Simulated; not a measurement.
# CHB (triplet): wave-function methods side by side at distance B1–C2 = 2.483 Å, cc-pVDZ

How much of the correlation energy of CHB (triplet) does each wave-function method recover here?

Program: an electronic-structure code, Gaussian basis. Level of theory: cc-pVDZ, core rule «outside noble gas», up to 2 orbitals frozen. These are calculated values, not measurements.

Plan: UHF; CCSD(T) on ROHF; CCSD(T) on UHF; BCCD(T) on ROHF; CISD; CCSDT(Q) on ROHF; CCSDT(Q) on UHF; CASSCF and MRCISD+Q, 4 electrons in 4 orbitals; CASSCF and NEVPT2, 4 electrons in 4 orbitals; CASSCF and MRCISD+Q, 8 electrons in 9 orbitals; CASSCF and NEVPT2, 8 electrons in 9 orbitals.

12 further runs of the same task are left out: 1 for a known fault of the program, 8 that didn't finish, 3 set aside as unsound or not needed.

## 1. The system

The geometry derives from a PBE0/def2-TZVP stationary point (not a proven minimum). One bond is set to the value named and the two fragments are kept rigid.

3 atoms, charge 0, spin multiplicity 3.

Atoms are counted from 1 here; the program's logs count them from 0.

Bond lengths: C2–H3 1.071 Å.

In the tables R marks a restricted open-shell determinant and U an unrestricted one; 'valence' is the active space of 8 electrons in 9 orbitals; 'pair' is the active space of 4 electrons in 4 orbitals; energies count from the table's Hartree-Fock row.

## 2. UHF

Input file in.yaml:

```yaml
crystal:
  periodic: [false, false, false]
  atoms:
    - {symbol: B, position_ang: [0.000000, 0.000000, 2.012267]}
    - {symbol: C, position_ang: [0.000000, 0.000000, -0.470733]}
    - {symbol: H, position_ang: [0.000000, 0.000000, -1.541535]}
basis:
  gaussian: {orbitals: cc-pVDZ}
magnetization: {spin_polarized: true, initial_magnetization: 2}
hamiltonian: {xc: hf}
output: {orbitals: {seedname: orbitals}}
```

The run is started by

```console
$ dft run in.yaml --threads 1 --pin off --events-out ev --progress --plain --max-ram 2393MiB
```

The log of the run:

```text
Functional definition: HF
  name "HF"
  cite "Fock, Z. Phys. 61, 126 (1930) doi:10.1007/BF01340294"
  parent pbe
  exchange = exact_x
  correlation = 0
310 factors; integrals over basis functions are off by at most 7.3e-4 eV
mean field evaluation 1: about -1707.2437 eV, gradient 1.3e1 eV
mean field evaluation 2: about -1707.2439 eV, gradient 1.3e1 eV
mean field evaluation 4: about -1709.1809 eV, gradient 2.3e0 eV
mean field evaluation 8: about -1709.8483 eV, gradient 2.6e-1 eV
mean field evaluation 16: about -1709.1487 eV, gradient 6.6e0 eV
mean field evaluation 32: about -1709.4555 eV, gradient 1.5e0 eV
mean field evaluation 64: about -1709.1232 eV, gradient 4.5e0 eV
mean field evaluation 96: about -1708.8850 eV, gradient 3.0e0 eV
mean field evaluation 128: about -1709.0512 eV, gradient 4.0e-4 eV
mean field evaluation 160: about -1708.1272 eV, gradient 7.0e0 eV
mean field -1709.84962400 eV, -62.8358147044 hartree, gradient 7.6e-6 eV, S^2 2.576402; 7 other end points of the search recorded, 0 dependent functions left out
reference -1709.84962400 eV, -62.8358147044 hartree; 7, 5 occupied and 26, 28 virtual orbitals, 310 factors
Total energy: -1709.84962400 eV, -62.8358147044 hartree
```

Run time: 0.36 s. Hardware: 1 thread of Arm Neoverse V2, shared host.

From the report: ⟨S²⟩ of the determinant 2.576 (pure triplet: 2.00). The determinant is far from a pure spin state, so its energy mixes those of several spin states (harmless only where they are near-degenerate, as at dissociation).

## 3. CCSD(T) on ROHF

Edit in.yaml of step 2 so:

```diff
@@ -8,4 +8,3 @@
   gaussian: {orbitals: cc-pVDZ}
-magnetization: {spin_polarized: true, initial_magnetization: 2}
-hamiltonian: {xc: hf}
-output: {orbitals: {seedname: orbitals}}
+magnetization: {spin_polarized: false, initial_magnetization: 2}
+correlation: {method: ccsd_t, electrons: outside_noble_gas}
```

Launched as before.

The log of the run, shortened:

```text
Functional definition: HF
  name "HF"
  cite "Fock, Z. Phys. 61, 126 (1930) doi:10.1007/BF01340294"
  parent pbe
[...]
310 factors; integrals over basis functions are off by at most 7.3e-4 eV
[...]
mean field -1708.92838471 eV, -62.8019597849 hartree, gradient 5.5e-7 eV, S^2 2.000000; 15 other end points of the search recorded, 0 dependent functions left out
[...]
determinant -1708.92838471 eV, -62.8019597849 hartree, with singles and doubles -1714.43188224 eV, -63.0042095886 hartree
determinant -1708.84589061 eV, -62.7989281827 hartree, with singles and doubles -1714.14327810 eV, -62.9936035822 hartree
determinant -1708.66224675 eV, -62.7921793953 hartree, with singles and doubles -1714.27035443 eV, -62.9982735510 hartree
determinant -1708.56313634 eV, -62.7885371547 hartree, with singles and doubles -1713.26971434 eV, -62.9615007060 hartree
[...]
determinant -1708.66224675 eV, -62.7921793953 hartree, with singles and doubles -1714.32396225 eV, -63.0002436022 hartree
determinant -1708.54899377 eV, -62.7880174251 hartree, with singles and doubles -1714.44152281 eV, -63.0045638731 hartree
determinant -1708.54899377 eV, -62.7880174251 hartree, with singles and doubles -1714.44625962 eV, -63.0047379477 hartree
unrestricted determinant -1709.84962400 eV, -62.8358147044 hartree, S^2 2.5764
2 core orbitals not correlated: weight in the atoms' cores, before any rotation towards them, 1.000 or more for the frozen orbitals, at most 0.000 for the correlated occupied ones
reference -1708.92838471 eV, -62.8019597849 hartree; 5, 3 occupied and 26, 28 virtual orbitals, 310 factors
second order -4.09541109 eV of doubles, -0.14974438 eV of singles
cycle   1  -5.50476870 eV  change   -2.0e-6 eV  update   4.6e-6
perturbative correction -0.27534872 eV, -0.0101188786 hartree
Total energy: -1714.70850212 eV, -63.0143751819 hartree
```

Run time: 2.2 s. Hardware: 1 thread of Arm Neoverse V2, shared host.

From the report: correlation -5.7801 eV; T1 0.065; largest double amplitude 0.13.

## 4. CCSD(T) on UHF

Edit in.yaml of step 3 so:

```diff
@@ -8,3 +8,3 @@
   gaussian: {orbitals: cc-pVDZ}
-magnetization: {spin_polarized: false, initial_magnetization: 2}
+magnetization: {spin_polarized: true, initial_magnetization: 2}
 correlation: {method: ccsd_t, electrons: outside_noble_gas}
```

The command is unchanged.

The log of the run, shortened:

```text
Functional definition: HF
  name "HF"
  cite "Fock, Z. Phys. 61, 126 (1930) doi:10.1007/BF01340294"
  parent pbe
[...]
310 factors; integrals over basis functions are off by at most 7.3e-4 eV
[...]
mean field -1709.84962400 eV, -62.8358147044 hartree, gradient 3.5e-6 eV, S^2 2.576402; 22 other end points of the search recorded, 0 dependent functions left out
determinant -1709.84962400 eV, -62.8358147044 hartree, with singles and doubles -1714.45117460 eV, -63.0049185698 hartree
determinant -1709.12963318 eV, -62.8093555296 hartree, with singles and doubles -1712.90822617 eV, -62.9482162608 hartree
determinant -1709.08824620 eV, -62.8078345861 hartree, with singles and doubles -1713.92623936 eV, -62.9856275555 hartree
determinant -1709.05116165 eV, -62.8064717541 hartree, with singles and doubles -1714.03842292 eV, -62.9897502252 hartree
[...]
determinant -1709.08824620 eV, -62.8078345861 hartree, with singles and doubles -1714.22504114 eV, -62.9966083186 hartree
determinant -1709.05116165 eV, -62.8064717541 hartree, with singles and doubles -1714.25634448 eV, -62.9977586951 hartree
determinant -1708.88752520 eV, -62.8004582256 hartree, with singles and doubles -1714.34823979 eV, -63.0011357855 hartree
determinant -1708.86516461 eV, -62.7996364890 hartree, with singles and doubles -1714.35063752 eV, -63.0012239003 hartree
2 core orbitals not correlated: weight in the atoms' cores, before any rotation towards them, 1.000 or more for the frozen orbitals, at most 0.000 for the correlated occupied ones
reference -1709.84962400 eV, -62.8358147044 hartree; 5, 3 occupied and 26, 28 virtual orbitals, 310 factors
second order -3.15873877 eV of doubles, -0.00000000 eV of singles
cycle   1  -4.63489323 eV  change    1.3e-6 eV  update   3.5e-6
[...]
cycle   3  -4.63488492 eV  change    3.3e-6 eV  update   1.5e-6
perturbative correction -0.19788334 eV, -0.0072720788 hartree
Total energy: -1714.68239227 eV, -63.0134156625 hartree
```

Run time: 3.3 s. Hardware: 1 thread of Arm Neoverse V2, shared host.

From the report: ⟨S²⟩ of the determinant 2.576 (pure triplet: 2.00); correlation -4.8328 eV; T1 0.088; largest double amplitude 0.12. The determinant is far from a pure spin state, so its energy mixes those of several spin states (harmless only where they are near-degenerate, as at dissociation).

## 5. BCCD(T) on ROHF

Edit in.yaml of step 4 so:

```diff
@@ -8,3 +8,3 @@
   gaussian: {orbitals: cc-pVDZ}
-magnetization: {spin_polarized: true, initial_magnetization: 2}
-correlation: {method: ccsd_t, electrons: outside_noble_gas}
+magnetization: {spin_polarized: false, initial_magnetization: 2}
+correlation: {method: bccd_t, electrons: outside_noble_gas}
```

Same command.

The log of the run, shortened:

```text
Functional definition: HF
  name "HF"
  cite "Fock, Z. Phys. 61, 126 (1930) doi:10.1007/BF01340294"
  parent pbe
[...]
310 factors; integrals over basis functions are off by at most 7.3e-4 eV
[...]
mean field -1708.92838471 eV, -62.8019597849 hartree, gradient 5.5e-7 eV, S^2 2.000000; 15 other end points of the search recorded, 0 dependent functions left out
[...]
determinant -1708.92838471 eV, -62.8019597849 hartree, with singles and doubles -1714.43188224 eV, -63.0042095886 hartree
determinant -1708.84589061 eV, -62.7989281827 hartree, with singles and doubles -1714.14327810 eV, -62.9936035822 hartree
determinant -1708.66224675 eV, -62.7921793953 hartree, with singles and doubles -1714.27035443 eV, -62.9982735510 hartree
determinant -1708.56313634 eV, -62.7885371547 hartree, with singles and doubles -1713.26971434 eV, -62.9615007060 hartree
[...]
determinant -1708.66224675 eV, -62.7921793953 hartree, with singles and doubles -1714.32396225 eV, -63.0002436022 hartree
determinant -1708.54899377 eV, -62.7880174251 hartree, with singles and doubles -1714.44152281 eV, -63.0045638731 hartree
determinant -1708.54899377 eV, -62.7880174251 hartree, with singles and doubles -1714.44625962 eV, -63.0047379477 hartree
unrestricted determinant -1709.84962400 eV, -62.8358147044 hartree, S^2 2.5764
2 core orbitals not correlated: weight in the atoms' cores, before any rotation towards them, 1.000 or more for the frozen orbitals, at most 0.000 for the correlated occupied ones
reference -1708.92838471 eV, -62.8019597849 hartree; 5, 3 occupied and 26, 28 virtual orbitals, 310 factors
second order -4.09541109 eV of doubles, -0.14974438 eV of singles
cycle   1  -5.45837208 eV  change    4.6e-2 eV  update   4.5e-2
[...]
cycle  16  -5.48654654 eV  change    1.7e-6 eV  update   4.9e-6
perturbative correction -0.26748663 eV, -0.0098299525 hartree
Total energy: -1714.68241788 eV, -63.0134166037 hartree
```

Wall time 2.5 s (1 thread of Arm Neoverse V2, shared host).

From the report: correlation -5.7540 eV; largest double amplitude 0.11.

## 6. CISD

Edit in.yaml of step 5 so:

```diff
@@ -9,2 +9,2 @@
 magnetization: {spin_polarized: false, initial_magnetization: 2}
-correlation: {method: bccd_t, electrons: outside_noble_gas}
+correlation: {active_space: {ras: {orbitals: [3, 2, 26], electrons: 8, max_holes: 2, max_particles: 2}, fixed_orbitals: true}}
```

Launched as before.

The log of the run:

```text
Functional definition: HF
  name "HF"
  cite "Fock, Z. Phys. 61, 126 (1930) doi:10.1007/BF01340294"
  parent pbe
  exchange = exact_x
  correlation = 0
310 factors; integrals over basis functions are off by at most 7.3e-4 eV
mean field evaluation 1: about -1707.3980 eV, gradient 1.5e1 eV
mean field evaluation 2: about -1707.3982 eV, gradient 1.5e1 eV
mean field evaluation 4: about -1708.3477 eV, gradient 8.7e0 eV
mean field evaluation 8: about -1708.9229 eV, gradient 7.7e-1 eV
mean field evaluation 16: about -1708.4959 eV, gradient 2.9e0 eV
mean field evaluation 32: about -1705.6756 eV, gradient 1.6e1 eV
mean field evaluation 64: about -1708.5631 eV, gradient 1.7e-4 eV
mean field evaluation 96: about -1708.8138 eV, gradient 2.7e0 eV
mean field -1708.92838471 eV, -62.8019597849 hartree, gradient 5.5e-7 eV, S^2 2.000000; 12 other end points of the search recorded, 0 dependent functions left out
reference -1708.92838471 eV, -62.8019597849 hartree; 7, 5 occupied and 26, 28 virtual orbitals, 310 factors
state -1714.00022777 eV, -62.9883465796 hartree
Total energy: -1714.00022777 eV, -62.9883465796 hartree
```

Run time: 1 s. Hardware: 1 thread of Arm Neoverse V2, shared host.

From the report: 14,768 determinants.

## 7. CCSDT(Q) on ROHF

Edit in.yaml of step 6 so:

```diff
@@ -9,2 +9,2 @@
 magnetization: {spin_polarized: false, initial_magnetization: 2}
-correlation: {active_space: {ras: {orbitals: [3, 2, 26], electrons: 8, max_holes: 2, max_particles: 2}, fixed_orbitals: true}}
+correlation: {method: ccsdt_q, electrons: outside_noble_gas}
```

Launched as before.

The log of the run, shortened:

```text
Functional definition: HF
  name "HF"
  cite "Fock, Z. Phys. 61, 126 (1930) doi:10.1007/BF01340294"
  parent pbe
[...]
574 factors; integrals over basis functions are off by at most 2.0e-7 eV
[...]
mean field -1708.92839809 eV, -62.8019602764 hartree, gradient 5.7e-7 eV, S^2 2.000000; 15 other end points of the search recorded, 0 dependent functions left out
[...]
determinant -1708.92839809 eV, -62.8019602764 hartree, with singles and doubles -1714.43188720 eV, -63.0042097708 hartree
determinant -1708.84591156 eV, -62.7989289526 hartree, with singles and doubles -1714.14328066 eV, -62.9936036762 hartree
determinant -1708.66226828 eV, -62.7921801863 hartree, with singles and doubles -1714.27035676 eV, -62.9982736368 hartree
determinant -1708.56315723 eV, -62.7885379225 hartree, with singles and doubles -1713.26973790 eV, -62.9615015718 hartree
[...]
determinant -1708.66226828 eV, -62.7921801863 hartree, with singles and doubles -1714.32397697 eV, -63.0002441433 hartree
determinant -1708.54900273 eV, -62.7880177543 hartree, with singles and doubles -1714.44152766 eV, -63.0045640515 hartree
determinant -1708.54900273 eV, -62.7880177543 hartree, with singles and doubles -1714.44626560 eV, -63.0047381672 hartree
unrestricted determinant -1709.84963342 eV, -62.8358150507 hartree, S^2 2.5764
2 core orbitals not correlated: weight in the atoms' cores, before any rotation towards them, 1.000 or more for the frozen orbitals, at most 0.000 for the correlated occupied ones
reference -1708.92839809 eV, -62.8019602764 hartree; 5, 3 occupied and 26, 28 virtual orbitals, 574 factors
second order -4.09542140 eV of doubles, -0.14974245 eV of singles
cycle   1  -4.93895965 eV  change   -6.9e-1 eV  update   1.4e-1
[...]
cycle  28  -5.86450273 eV  change   -5.5e-8 eV  update   2.1e-7
perturbative correction -0.04471345 eV, -0.0016431891 hartree
Total energy: -1714.83761427 eV, -63.0191199658 hartree
```

Run time: 8 s. Hardware: 1 thread of Arm Neoverse V2, shared host.

From the report: correlation -5.9092 eV; T1 0.077; largest double amplitude 0.15.

(Part 1 of 2 ends here.)
